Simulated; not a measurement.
**Question.** MgF2 (rutile, space group No. 136) is relaxed with HSE06 (plane waves, PAW). What lattice parameters of the conventional cell result?

**Answer.** a = 4.642 Å, c = 3.056 Å.

**Question.** Give the free coordinates with the occupied sites.

**Answer.** In one choice of origin and axes:

| atom | site | symmetry | x | y | z |
|---|---|---|---|---|---|
| Mg | 2a | m.mm | 0.0000 | 0.0000 | 0.0000 |
| F | 4f | m.2m | 0.3034 | 0.3034 | 0.0000 |

**Question.** Is it a metal or does it have a gap at this level?

**Answer.** A gap of 9.39 eV, direct.

Measured, for comparison: gap (eV) 12.40 [temperature not stated; as given in Andrés Aguado, Andrés Ayuela, José M. López et al., Journal of the Physical Society of Japan (1999), arXiv:cond-mat/9901145] against 9.39. The calculation is for a static lattice.

Space group P4_2/mnm (rutile). The HSE06 relaxation kept the symmetry of its start. The hybrid was solved on a coarse mesh, the path and, where they were found, the r²SCAN edge points; its band edges are the extreme levels among these.

Potentials: the earlier of the program's two PAW sets. The files were generated under PBE; for other functionals the program regenerates the frozen cores, and for LDA and PBEsol the local potential too.
